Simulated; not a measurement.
InAs:
```yaml
crystal:
  lattice:
    - [0.00000, 3.04363, 3.04363]
    - [3.04363, 0.00000, 3.04363]
    - [3.04363, 3.04363, 0.00000]
  atoms:
    - { symbol: In, position: [0.25000, 0.25000, 0.25000] }
    - { symbol: As, position: [0.00000, 0.00000, 0.00000] }
```

Relaxed with PBEsol. Special points in fractions of this cell's reciprocal vectors: Γ (0.000, 0.000, 0.000); X (0.500, 0.000, 0.500); U (0.625, 0.250, 0.625); K (0.375, 0.375, 0.750); L (0.500, 0.500, 0.500); W (0.500, 0.250, 0.750).

Task: List the band energies nearest the Fermi level at these points for plane-wave PAW PBEsol.

Result: In eV from the Fermi level; about four levels below and three above (degenerate sets whole), none deeper than 8.9 eV; points with the same levels are listed once.

| k | below | above |
|---|---|---|
| Γ | -0.40 -0.02 -0.02 -0.02 | 3.84 3.84 3.84 |
| X | -5.80 -2.29 -2.29 | 1.46 1.97 8.93 |
| U | -5.67 -3.23 -1.92 | 2.02 4.15 7.13 |
| L | -5.72 -0.98 -0.98 | 0.82 4.61 4.61 |
| W | -5.66 -2.92 -2.83 | 4.08 4.19 4.86 |

Space group F-43m (zinc blende). Symmetry was held in the PBEsol relaxation. The measured gap is 0.44 eV (E0, Γ; static lattice; as given in arXiv:2302.06325), which this level misses. The Fermi level of a semimetal is unsure by some 0.05 eV on such meshes. Scalar-relativistic: spin–orbit coupling is off unless named, which matters more the heavier the elements.

Potentials: the earlier of the program's two PAW sets. The files were generated under PBE; for other functionals the program regenerates the frozen cores, and for LDA and PBEsol the local potential too.
